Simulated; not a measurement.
With DFT-r²SCAN with PAW potentials, CaS in the rock salt structure (Fm-3m) relaxes to a = 5.696 Å. Ca has 6 nearest neighbours from 2.85 Å (octahedral); S has 6 nearest neighbours from 2.85 Å (octahedral). Against the elements it lies at -2461 meV/atom, with no fitted shifts.

The Kohn–Sham gap is 2.80 eV (indirect). The valence maximum lies at Γ and the conduction minimum at X (3 equivalent valleys). HSE06 on the same cell gives 3.41 eV. Electrons at the band edge weigh 0.31, 0.31, 1.4 mₑ (principal values).

The bulk modulus is 614 kbar. The relaxed-ion elastic constants in GPa are C11 = 136, C12 = 23.9, C44 = 36.2. The elastic constants imply a Debye temperature near 472 K. Perturbation theory gives ε∞ = 4.59. Letting the ions move raises it to ε0 = 10.8. Born charges are Ca +2.33, S -2.33 e. The phonon dispersion is stable (no imaginary branch). Without the LO–TO term the highest mode at Γ lies at 229 cm⁻¹. Bader charges are Ca +1.52, S -1.52 e.

Measured, for comparison: gap (eV) 4.43 [temperature not stated; as given in David Waroquiers, Aurélien Lherbier, Anna Miglio et al., Physical Review B (2013), arXiv:1302.6756] against 2.80; HSE06 3.41; a (Å) 5.689 [room temperature; as given in M J Lucero, T M Henderson, G E Scuseria, Journal of Physics Condensed Matter (2012), arXiv:1111.4515] against 5.696; B₀ (GPa) 64.0 [temperature not stated; as given in S. C. Rakesh Roshan, N. Yedukondalu, Rajmohan Muthaiah et al., ACS Applied Energy Materials (2021), arXiv:2110.13857] against 61.4. The calculation is for a static lattice.

Symmetry was held in the r²SCAN relaxation. The references are the lowest solids computed at this level, not always the standard phases.

Potentials: the later of the program's two PAW sets.
